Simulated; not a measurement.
# H2O (triplet): one geometry, many settings at distance H1–H2 along a hydrogen transfer = 1.103 Å

Aim: run H2O (triplet) at one geometry under a spread of methods and options, and see what each costs and gives.

The runs use an electronic-structure code, Gaussian basis; the settings change from run to run.

10 further runs of the same task are left out: 1 for a mislabelled method, 6 that didn't finish, 3 set aside as unsound or not needed.

## Step 1: The geometry

The geometry derives from fragments relaxed apart (PBE0/def2-TZVP) and kept rigid, so it is no stationary point. A hydrogen atom is moved between rigid fragments.

3 atoms, charge 0, spin multiplicity 3.

Atoms are counted from 1 here; the program's logs count them from 0.

Bond lengths: H2–O3 1.133 Å.

As a file:

```xyz
3
H2O
H     0.00000    0.00000   -1.11300
H     0.00000    0.00000   -0.01000
O     0.00000    0.00000    1.12300
```

## Step 2: HF/def2-mTZVP

The input, in.yaml:

```yaml
crystal:
  periodic: [false, false, false]
  atoms:
    - {symbol: H, position_ang: [0.000000, 0.000000, -1.113000]}
    - {symbol: H, position_ang: [0.000000, 0.000000, -0.010000]}
    - {symbol: O, position_ang: [0.000000, 0.000000, 1.123000]}
basis:
  gaussian: {orbitals: def2-mTZVP}
magnetization: {spin_polarized: false, initial_magnetization: 2}
hamiltonian: {xc: hf}
output: {orbitals: {seedname: orbitals}}
```

Run with:

```sh
$ dft run in.yaml --threads 1 --pin off --events-out ev --progress --plain --max-ram 2393MiB
```

Standard output:

```text
Functional definition: HF
  name "HF"
  cite "Fock, Z. Phys. 61, 126 (1930) doi:10.1007/BF01340294"
  parent pbe
  exchange = exact_x
  correlation = 0
283 factors; their error is unknown
mean field evaluation 1: about -2063.8739 eV, gradient 1.2e1 eV
mean field evaluation 2: about -2064.4321 eV, gradient 5.7e0 eV
mean field evaluation 4: about -2064.6050 eV, gradient 1.1e0 eV
mean field evaluation 8: about -2064.6350 eV, gradient 4.5e-2 eV
mean field evaluation 16: about -2063.0320 eV, gradient 5.0e-1 eV
mean field -2064.66012947 eV, -75.8748602811 hartree, gradient 3.7e-5 eV, S^2 2.000000; 0 other end points of the search recorded, 0 dependent functions left out
reference -2064.66012947 eV, -75.8748602811 hartree; 6, 4 occupied and 24, 26 virtual orbitals, 283 factors
Total energy: -2064.66012947 eV, -75.8748602811 hartree
```

It took 0.09 s on 1 thread of Arm Neoverse V1, shared host.

## Step 3: HF/6-31G

Edit in.yaml of step 2 so:

```diff
@@ -7,5 +7,5 @@
 basis:
-  gaussian: {orbitals: def2-mTZVP}
+  gaussian: {orbitals: 6-31G}
 magnetization: {spin_polarized: false, initial_magnetization: 2}
 hamiltonian: {xc: hf}
-output: {orbitals: {seedname: orbitals}}
+output: {forces: true, orbitals: {seedname: orbitals}}
```

The command is unchanged.

Standard output:

```text
Functional definition: HF
  name "HF"
  cite "Fock, Z. Phys. 61, 126 (1930) doi:10.1007/BF01340294"
  parent pbe
  exchange = exact_x
  correlation = 0
139 factors; integrals over basis functions are off by at most 6.3e-4 eV
mean field evaluation 1: about -2062.7399 eV, gradient 1.1e1 eV
mean field evaluation 2: about -2062.7416 eV, gradient 1.1e1 eV
mean field evaluation 4: about -2063.3104 eV, gradient 2.2e0 eV
mean field evaluation 8: about -2063.3521 eV, gradient 1.1e-1 eV
mean field evaluation 16: about -2061.8632 eV, gradient 4.4e-1 eV
mean field -2063.35220648 eV, -75.8267949977 hartree, gradient 3.0e-5 eV, S^2 2.000000; 0 other end points of the search recorded, 0 dependent functions left out
the calculation of the forces begins
reference -2063.35220648 eV, -75.8267949977 hartree; 6, 4 occupied and 7, 9 virtual orbitals, 139 factors
Total energy: -2063.35220648 eV, -75.8267949977 hartree
Atom 0 at     0.000000     0.000000    -1.113000 Å, force     0.000000    -0.000000    -0.682564 eV/Å
Atom 1 at     0.000000     0.000000    -0.010000 Å, force     0.000000    -0.000000     3.600716 eV/Å
Atom 2 at     0.000000     0.000000     1.123000 Å, force     0.000000     0.000000    -2.918152 eV/Å
Dipole moment:    -0.000000     0.000000    -0.452014 e Å
```

Wall time 0.06 s (1 thread of Arm Neoverse V1, shared host).

## Step 4: CASSCF(2,5)/6-31G

Edit in.yaml of step 3 so:

```diff
@@ -9,3 +9,2 @@
 magnetization: {spin_polarized: false, initial_magnetization: 2}
-hamiltonian: {xc: hf}
-output: {forces: true, orbitals: {seedname: orbitals}}
+correlation: {active_space: {window: {electrons: 2, orbitals: 5}, states: [{multiplicity: 3, weights: [1, 1, 1]}]}}
```

Launched as before.

Standard output:

```text
Functional definition: HF
  name "HF"
  cite "Fock, Z. Phys. 61, 126 (1930) doi:10.1007/BF01340294"
  parent pbe
  exchange = exact_x
  correlation = 0
210 factors; integrals over basis functions are off by at most 2.2e-8 eV
mean field evaluation 1: about -2062.7399 eV, gradient 1.1e1 eV
mean field evaluation 2: about -2062.7416 eV, gradient 1.1e1 eV
mean field evaluation 4: about -2063.3105 eV, gradient 2.2e0 eV
mean field evaluation 8: about -2063.3522 eV, gradient 1.1e-1 eV
mean field evaluation 16: about -2061.8192 eV, gradient 3.3e0 eV
mean field evaluation 32: about -2061.9217 eV, gradient 8.6e-1 eV
mean field -2063.35225664 eV, -75.8267968411 hartree, gradient 2.8e-6 eV, S^2 2.000000; 6 other end points of the search recorded, 0 dependent functions left out
reference -2063.35225664 eV, -75.8267968411 hartree; 6, 4 occupied and 7, 9 virtual orbitals, 210 factors
state -2063.32202488 eV, -75.8256858446 hartree
state -2050.29426413 eV, -75.3469244673 hartree
state -2049.45057503 eV, -75.3159194649 hartree
Total energy: -2054.35562135 eV, -75.4961765922 hartree
```

It took 0.24 s on 1 thread of Arm Neoverse V1, shared host.

From the report: 25 determinants; active occupations (of the averaged states) 0.67, 0.67, 0.66, 0.00, 0.00.

## Step 5: CCSD on ROHF/def2-mTZVP

The input, in.yaml:

```yaml
crystal:
  periodic: [false, false, false]
  atoms:
    - {symbol: H, position_ang: [0.000000, 0.000000, -1.113000]}
    - {symbol: H, position_ang: [0.000000, 0.000000, -0.010000]}
    - {symbol: O, position_ang: [0.000000, 0.000000, 1.123000]}
basis:
  gaussian: {orbitals: def2-mTZVP}
magnetization: {spin_polarized: false, initial_magnetization: 2}
correlation: {method: ccsd, electrons: outside_noble_gas}
scf: {lower_state_search: off}
output: {forces: true}
```

Launched as before.

Standard output:

```text
Functional definition: HF
  name "HF"
  cite "Fock, Z. Phys. 61, 126 (1930) doi:10.1007/BF01340294"
  parent pbe
  exchange = exact_x
  correlation = 0
these checks for a lower state are left out or cut short: starts, cluster_reference, orbital_swaps, neighbouring_geometries, increment
284 factors; integrals over basis functions are off by at most 1.3e-3 eV
mean field evaluation 1: about -2063.8971 eV, gradient 1.2e1 eV
mean field evaluation 2: about -2063.8977 eV, gradient 1.2e1 eV
mean field evaluation 4: about -2064.5850 eV, gradient 2.9e0 eV
mean field evaluation 8: about -2064.6600 eV, gradient 1.2e-1 eV
mean field -2064.66014851 eV, -75.8748609807 hartree, gradient 2.3e-6 eV, S^2 2.000000; 0 other end points of the search recorded, 0 dependent functions left out
1 core orbitals not correlated: weight in the atoms' cores, before any rotation towards them, 1.000 or more for the frozen orbitals, at most 0.000 for the correlated occupied ones
reference -2064.66014851 eV, -75.8748609807 hartree; 5, 3 occupied and 24, 26 virtual orbitals, 284 factors
second order -4.68766827 eV of doubles, -0.16708571 eV of singles
cycle   1  -5.09440136 eV  change   -2.3e-1 eV  update   5.3e-2
cycle   2  -5.25903250 eV  change   -1.6e-1 eV  update   2.3e-2
cycle   3  -5.30983558 eV  change   -5.1e-2 eV  update   1.4e-2
cycle   4  -5.31054999 eV  change   -7.1e-4 eV  update   6.4e-3
cycle   5  -5.31354809 eV  change   -3.0e-3 eV  update   2.3e-3
cycle   6  -5.31403245 eV  change   -4.8e-4 eV  update   6.5e-4
cycle   7  -5.31389180 eV  change    1.4e-4 eV  update   2.3e-4
cycle   8  -5.31392966 eV  change   -3.8e-5 eV  update   9.8e-5
cycle   9  -5.31391834 eV  change    1.1e-5 eV  update   3.4e-5
cycle  10  -5.31390635 eV  change    1.2e-5 eV  update   1.2e-5
cycle  11  -5.31391248 eV  change   -6.1e-6 eV  update   5.1e-6
cycle  12  -5.31390909 eV  change    3.4e-6 eV  update   2.0e-6
the calculation of the forces begins
mean field evaluation 16: about -2064.6601 eV, gradient 2.3e-6 eV
Total energy: -2069.97405760 eV, -76.0701435379 hartree
Atom 0 at     0.000000     0.000000    -1.113000 Å, force     0.000000    -0.000000    -0.297999 eV/Å
Atom 1 at     0.000000     0.000000    -0.010000 Å, force    -0.000000     0.000000     2.009032 eV/Å
Atom 2 at     0.000000     0.000000     1.123000 Å, force    -0.000000    -0.000000    -1.711033 eV/Å
Dipole moment:     0.000000     0.000000    -0.330425 e Å
Checks for a lower state left out: starts, cluster_reference, orbital_swaps, neighbouring_geometries, increment
```

Run time: 0.69 s. Hardware: 1 thread of Arm Neoverse V1, shared host.

From the report: correlation -5.3139 eV; T1 0.033; largest double amplitude 0.05.

## Step 6: CCSD on UHF/6-31G

Edit in.yaml of step 5 so:

```diff
@@ -7,6 +7,5 @@
 basis:
-  gaussian: {orbitals: def2-mTZVP}
-magnetization: {spin_polarized: false, initial_magnetization: 2}
+  gaussian: {orbitals: 6-31G}
+magnetization: {spin_polarized: true, initial_magnetization: 2}
 correlation: {method: ccsd, electrons: outside_noble_gas}
 scf: {lower_state_search: off}
-output: {forces: true}
```

Launched as before.

Standard output:

```text
Functional definition: HF
  name "HF"
  cite "Fock, Z. Phys. 61, 126 (1930) doi:10.1007/BF01340294"
  parent pbe
  exchange = exact_x
  correlation = 0
these checks for a lower state are left out or cut short: stability, starts, cluster_reference, orbital_swaps, neighbouring_geometries, increment
139 factors; integrals over basis functions are off by at most 6.3e-4 eV
mean field evaluation 1: about -2062.9422 eV, gradient 8.9e0 eV
mean field evaluation 2: about -2062.9469 eV, gradient 8.9e0 eV
mean field evaluation 4: about -2063.6968 eV, gradient 1.9e0 eV
mean field evaluation 8: about -2063.7442 eV, gradient 8.7e-5 eV
mean field -2063.74424030 eV, -75.8412019748 hartree, gradient 1.6e-6 eV, S^2 2.060203; 0 other end points of the search recorded, 0 dependent functions left out
1 core orbitals not correlated: weight in the atoms' cores, before any rotation towards them, 1.000 or more for the frozen orbitals, at most 0.000 for the correlated occupied ones
reference -2063.74424030 eV, -75.8412019748 hartree; 5, 3 occupied and 7, 9 virtual orbitals, 139 factors
second order -2.38341383 eV of doubles, -0.00000000 eV of singles
cycle   1  -2.59959966 eV  change   -2.2e-1 eV  update   4.6e-2
cycle   2  -2.77433868 eV  change   -1.7e-1 eV  update   2.4e-2
cycle   3  -2.81065602 eV  change   -3.6e-2 eV  update   8.6e-3
cycle   4  -2.81074085 eV  change   -8.5e-5 eV  update   2.7e-3
cycle   5  -2.81093881 eV  change   -2.0e-4 eV  update   9.1e-4
cycle   6  -2.81111240 eV  change   -1.7e-4 eV  update   3.8e-4
cycle   7  -2.81120603 eV  change   -9.4e-5 eV  update   1.3e-4
cycle   8  -2.81124185 eV  change   -3.6e-5 eV  update   4.0e-5
cycle   9  -2.81123941 eV  change    2.4e-6 eV  update   1.4e-5
cycle  10  -2.81123877 eV  change    6.4e-7 eV  update   8.0e-6
Total energy: -2066.55547907 eV, -75.9445130942 hartree
Checks for a lower state left out: stability, starts, cluster_reference, orbital_swaps, neighbouring_geometries, increment
```

Run time: 0.18 s. Hardware: 1 thread of Arm Neoverse V1, shared host.

From the report: ⟨S²⟩ of the determinant 2.060 (pure triplet: 2.00); correlation -2.8112 eV; T1 0.019; largest double amplitude 0.08.

## Step 7: BCCD on ROHF/def2-TZVP

The input, in.yaml:

```yaml
crystal:
  periodic: [false, false, false]
  atoms:
    - {symbol: H, position_ang: [0.000000, 0.000000, -1.113000]}
    - {symbol: H, position_ang: [0.000000, 0.000000, -0.010000]}
    - {symbol: O, position_ang: [0.000000, 0.000000, 1.123000]}
basis:
  gaussian: {orbitals: def2-TZVP}
magnetization: {spin_polarized: false, initial_magnetization: 2}
correlation: {method: bccd, electrons: all}
```

Same command.

Standard output:

```text
Functional definition: HF
  name "HF"
  cite "Fock, Z. Phys. 61, 126 (1930) doi:10.1007/BF01340294"
  parent pbe
  exchange = exact_x
  correlation = 0
304 factors; integrals over basis functions are off by at most 9.8e-4 eV
mean field evaluation 1: about -2064.0391 eV, gradient 1.2e1 eV
mean field evaluation 2: about -2064.0397 eV, gradient 1.2e1 eV
mean field evaluation 4: about -2064.7229 eV, gradient 3.0e0 eV
mean field evaluation 8: about -2064.7968 eV, gradient 1.4e-1 eV
mean field evaluation 16: about -2064.7230 eV, gradient 3.0e0 eV
mean field evaluation 32: about -2064.7968 eV, gradient 1.8e-1 eV
mean field evaluation 64: about -2063.1689 eV, gradient 5.2e-1 eV
mean field evaluation 96: about -2063.1645 eV, gradient 1.4e0 eV
mean field evaluation 128: about -2060.5005 eV, gradient 7.9e-4 eV
mean field -2064.79702794 eV, -75.8798912070 hartree, gradient 1.6e-6 eV, S^2 2.000000; 6 other end points of the search recorded, 0 dependent functions left out
mean field evaluation 160: about -2063.3737 eV, gradient 3.2e-4 eV
determinant -2064.79702794 eV, -75.8798912070 hartree, with singles and doubles -2071.66350506 eV, -76.1322295871 hartree
determinant -2063.16912946 eV, -75.8200670413 hartree, with singles and doubles -2069.24609064 eV, -76.0433912458 hartree
reference -2064.79702794 eV, -75.8798912070 hartree; 6, 4 occupied and 37, 39 virtual orbitals, 304 factors
second order -6.23739800 eV of doubles, -0.17886074 eV of singles
cycle   1  -6.86885507 eV  change    -1.1e0 eV  update   1.9e-2
cycle   2  -6.88675516 eV  change   -1.8e-2 eV  update   6.9e-3
cycle   3  -6.88714257 eV  change   -3.9e-4 eV  update   3.9e-3
cycle   4  -6.88386761 eV  change    3.3e-3 eV  update   2.2e-3
cycle   5  -6.88431944 eV  change   -4.5e-4 eV  update   8.2e-4
cycle   6  -6.88448333 eV  change   -1.6e-4 eV  update   3.3e-4
cycle   7  -6.88470505 eV  change   -2.2e-4 eV  update   1.1e-4
cycle   8  -6.88477028 eV  change   -6.5e-5 eV  update   4.5e-5
cycle   9  -6.88477183 eV  change   -1.6e-6 eV  update   1.4e-5
cycle  10  -6.88477582 eV  change   -4.0e-6 eV  update   4.3e-6
Total energy: -2071.68180376 eV, -76.1329020518 hartree
```

Wall time 1.2 s (1 thread of Arm Neoverse V1, shared host).

From the report: correlation -6.8848 eV; largest double amplitude 0.05.

## Step 8: BCCD on UHF/6-31G*

The input, in.yaml:

```yaml
crystal:
  periodic: [false, false, false]
  atoms:
    - {symbol: H, position_ang: [0.000000, 0.000000, -1.113000]}
    - {symbol: H, position_ang: [0.000000, 0.000000, -0.010000]}
    - {symbol: O, position_ang: [0.000000, 0.000000, 1.123000]}
basis:
  gaussian: {orbitals: "6-31G*"}
magnetization: {spin_polarized: true, initial_magnetization: 2}
correlation: {method: bccd, electrons: all, diis_vectors: 2}
scf: {lower_state_search: off}
```

The command is unchanged.

Standard output:

```text
Functional definition: HF
  name "HF"
  cite "Fock, Z. Phys. 61, 126 (1930) doi:10.1007/BF01340294"
  parent pbe
  exchange = exact_x
  correlation = 0
these checks for a lower state are left out or cut short: stability, starts, cluster_reference, orbital_swaps, neighbouring_geometries, increment
189 factors; integrals over basis functions are off by at most 8.1e-4 eV
mean field evaluation 1: about -2063.2023 eV, gradient 1.0e1 eV
mean field evaluation 2: about -2063.2028 eV, gradient 1.0e1 eV
mean field evaluation 4: about -2064.0269 eV, gradient 2.0e0 eV
mean field evaluation 8: about -2064.0766 eV, gradient 8.1e-4 eV
mean field -2064.07657818 eV, -75.8534151667 hartree, gradient 2.4e-6 eV, S^2 2.055654; 0 other end points of the search recorded, 0 dependent functions left out
reference -2064.07657818 eV, -75.8534151667 hartree; 6, 4 occupied and 13, 15 virtual orbitals, 189 factors
second order -3.86806871 eV of doubles, -0.00000000 eV of singles
cycle   1  -4.21710197 eV  change   -3.5e-1 eV  update   4.6e-2
cycle   2  -4.39094725 eV  change   -1.7e-1 eV  update   2.3e-2
cycle   3  -4.41342152 eV  change   -2.2e-2 eV  update   9.6e-3
cycle   4  -4.41290042 eV  change    5.2e-4 eV  update   3.5e-3
cycle   5  -4.41018444 eV  change    2.7e-3 eV  update   1.4e-3
cycle   6  -4.40900373 eV  change    1.2e-3 eV  update   6.3e-4
cycle   7  -4.40820732 eV  change    8.0e-4 eV  update   3.5e-4
cycle   8  -4.40799270 eV  change    2.1e-4 eV  update   1.8e-4
cycle   9  -4.40794492 eV  change    4.8e-5 eV  update   7.9e-5
cycle  10  -4.40793917 eV  change    5.8e-6 eV  update   4.5e-5
cycle  11  -4.40793462 eV  change    4.5e-6 eV  update   2.2e-5
cycle  12  -4.40793611 eV  change   -1.5e-6 eV  update   1.3e-5
cycle  13  -4.40793235 eV  change    3.8e-6 eV  update   6.2e-6
Total energy: -2068.48451053 eV, -76.0154036929 hartree
Checks for a lower state left out: stability, starts, cluster_reference, orbital_swaps, neighbouring_geometries, increment
```

Wall time 0.3 s (1 thread of Arm Neoverse V1, shared host).

From the report: ⟨S²⟩ of the determinant 2.056 (pure triplet: 2.00); correlation -4.4079 eV; largest double amplitude 0.08.

## Step 9: CCSDT(Q)/B on UHF/def2-mTZVP

Edit in.yaml of step 8 so:

```diff
@@ -7,5 +7,6 @@
 basis:
-  gaussian: {orbitals: "6-31G*"}
+  gaussian: {orbitals: def2-mTZVP}
 magnetization: {spin_polarized: true, initial_magnetization: 2}
-correlation: {method: bccd, electrons: all, diis_vectors: 2}
+correlation: {method: ccsdt_q_b, electrons: all, diis_vectors: 2}
 scf: {lower_state_search: off}
+output: {forces: true}
```

Same command.

Standard output:

```text
Functional definition: HF
  name "HF"
  cite "Fock, Z. Phys. 61, 126 (1930) doi:10.1007/BF01340294"
  parent pbe
  exchange = exact_x
  correlation = 0
these checks for a lower state are left out or cut short: starts, cluster_reference, orbital_swaps, neighbouring_geometries, increment
436 factors; integrals over basis functions are off by at most 1.9e-7 eV
mean field evaluation 1: about -2064.1044 eV, gradient 1.0e1 eV
mean field evaluation 2: about -2064.1051 eV, gradient 1.0e1 eV
mean field evaluation 4: about -2064.9990 eV, gradient 2.3e0 eV
mean field evaluation 8: about -2065.0627 eV, gradient 3.3e-3 eV
mean field -2065.06273007 eV, -75.8896555803 hartree, gradient 2.9e-6 eV, S^2 2.056683; 0 other end points of the search recorded, 0 dependent functions left out
reference -2065.06273007 eV, -75.8896555803 hartree; 6, 4 occupied and 24, 26 virtual orbitals, 436 factors
second order -4.82516487 eV of doubles, -0.00000000 eV of singles
cycle   1  -5.13083853 eV  change   -3.1e-1 eV  update   5.8e-2
cycle   2  -5.39240789 eV  change   -2.6e-1 eV  update   2.8e-2
cycle   3  -5.50818211 eV  change   -1.2e-1 eV  update   1.6e-2
cycle   4  -5.50371046 eV  change    4.5e-3 eV  update   5.2e-3
cycle   5  -5.50404936 eV  change   -3.4e-4 eV  update   2.5e-3
cycle   6  -5.50280095 eV  change    1.2e-3 eV  update   1.2e-3
cycle   7  -5.50193793 eV  change    8.6e-4 eV  update   6.3e-4
cycle   8  -5.50149521 eV  change    4.4e-4 eV  update   3.6e-4
cycle   9  -5.50116327 eV  change    3.3e-4 eV  update   2.0e-4
cycle  10  -5.50104220 eV  change    1.2e-4 eV  update   1.1e-4
cycle  11  -5.50095158 eV  change    9.1e-5 eV  update   6.4e-5
cycle  12  -5.50090934 eV  change    4.2e-5 eV  update   3.7e-5
cycle  13  -5.50088980 eV  change    2.0e-5 eV  update   2.3e-5
cycle  14  -5.50087271 eV  change    1.7e-5 eV  update   1.5e-5
cycle  15  -5.50086620 eV  change    6.5e-6 eV  update   9.6e-6
cycle  16  -5.50086242 eV  change    3.8e-6 eV  update   6.0e-6
cycle  17  -5.50086189 eV  change    5.3e-7 eV  update   3.6e-6
cycle  18  -5.50086273 eV  change   -8.4e-7 eV  update   2.0e-6
cycle  19  -5.50086381 eV  change   -1.1e-6 eV  update   1.3e-6
cycle  20  -5.50086476 eV  change   -9.5e-7 eV  update   8.1e-7
cycle  21  -5.50086545 eV  change   -6.9e-7 eV  update   5.2e-7
cycle  22  -5.50086600 eV  change   -5.5e-7 eV  update   3.6e-7
perturbative correction -0.00748683 eV, -0.0002751359 hartree
the calculation of the forces begins
Total energy: -2070.57108290 eV, -76.0920838131 hartree
Atom 0 at     0.000000     0.000000    -1.113000 Å, force     0.000000     0.000000    -0.295803 eV/Å
Atom 1 at     0.000000     0.000000    -0.010000 Å, force    -0.000000     0.000000     1.872321 eV/Å
Atom 2 at     0.000000     0.000000     1.123000 Å, force     0.000000    -0.000000    -1.576517 eV/Å
Dipole moment:    -0.000000    -0.000000    -0.324582 e Å
Checks for a lower state left out: starts, cluster_reference, orbital_swaps, neighbouring_geometries, increment
```

It took 73 s on 1 thread of Arm Neoverse V1, shared host; peak memory 0.9 GiB.

From the report: ⟨S²⟩ of the determinant 2.057 (pure triplet: 2.00); correlation -5.5084 eV; T1 0.018; largest double amplitude 0.05.

## Step 10: The runs in one table

Where basis and cores are those of an earlier FCI/6-31G run (-2066.5914 eV), and the state is the same kind, the miss against it is given.

```
                                     level         correlated  functions  energy (eV)  from FCI (meV)    time
                             HF/def2-mTZVP                            30   -2064.6601                  0.09 s
                                  HF/6-31G                            13   -2063.3522          3239.2  0.06 s
CASSCF(2,5)/6-31G (mean of several states)                            13   -2054.3556                  0.24 s
                   CCSD on ROHF/def2-mTZVP  outside noble gas         30   -2069.9741                  0.69 s
                         CCSD on UHF/6-31G  outside noble gas         13   -2066.5555            35.9  0.18 s
                    BCCD on ROHF/def2-TZVP                all         43   -2071.6818                   1.2 s
                        BCCD on UHF/6-31G*                all         19   -2068.4845                   0.3 s
              CCSDT(Q)/B on UHF/def2-mTZVP                all         30   -2070.5711                    73 s
```

## Step 11: Summary of results

```
quantity                               value
    runs                                   8
quickest                    HF/6-31G, 0.06 s
 slowest  CCSDT(Q)/B on UHF/def2-mTZVP, 73 s
```

In words: Total energies in different bases, with other cores or another treatment of relativity can't be set against each other. CCSDT(Q)/B on UHF/def2-mTZVP took 1217 times as long as HF/6-31G; the jobs differ in more than the method. Hartree-Fock, CASSCF and CASCI lack dynamic correlation by design.
